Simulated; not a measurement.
With the unnamed program at the r²SCAN level (PAW), SiC in the wurtzite structure (P6_3mc) relaxes to a = 3.075 Å, c = 5.048 Å. Si has 4 nearest neighbours from 1.88 Å (tetrahedral); C has 4 nearest neighbours from 1.88 Å (tetrahedral). Against the elements it lies at -0.30 eV/atom, with no fitted shifts.

The Kohn–Sham gap is 2.65 eV (indirect). The valence maximum lies at Γ and the conduction minimum at K (2 equivalent valleys). HSE06 on the same cell gives 3.16 eV. The electron mass is 0.26, 0.43, 0.43 mₑ (principal values).

An equation-of-state fit gives a bulk modulus of 228 GPa. The relaxed-ion elastic constants in GPa are C11 = 533, C12 = 107, C13 = 49.1, C33 = 575, C44 = 165. The elastic constants imply a Debye temperature near 1190 K. Perturbation theory gives ε∞ = 6.48 (xx = yy), 6.81 (zz). Letting the ions move raises it to ε0 = 9.64 (xx = yy), 10.7 (zz). Born charges are Si +2.75, C -2.75 e. The phonon dispersion is stable (no imaginary branch). Without the LO–TO term the highest mode at Γ lies at 846 cm⁻¹. Bader charges are Si +2.88, C -2.88 e.

Measured, for comparison: gap (eV) 3.33 [temperature not stated; as given in Daiki Deguchi, Kazunori Sato, Hiori Kino et al., Japanese Journal of Applied Physics (2016), arXiv:1512.06930] against 2.65; HSE06 3.16; a (Å) 3.076 [room temperature; as given in Beate Paulus, Fa-Jian Shi, Hermann Stoll, Journal of Physics Condensed Matter (1997), arXiv:cond-mat/9701136] against 3.075; c (Å) 5.048 [room temperature; as given in Beate Paulus, Fa-Jian Shi, Hermann Stoll, Journal of Physics Condensed Matter (1997), arXiv:cond-mat/9701136] against 5.048. The calculation is for a static lattice.

The cell was relaxed with r²SCAN under the symmetry of its start. The references are the lowest solids computed at this level, not always the standard phases.

Potentials: the later of the program's two PAW sets.
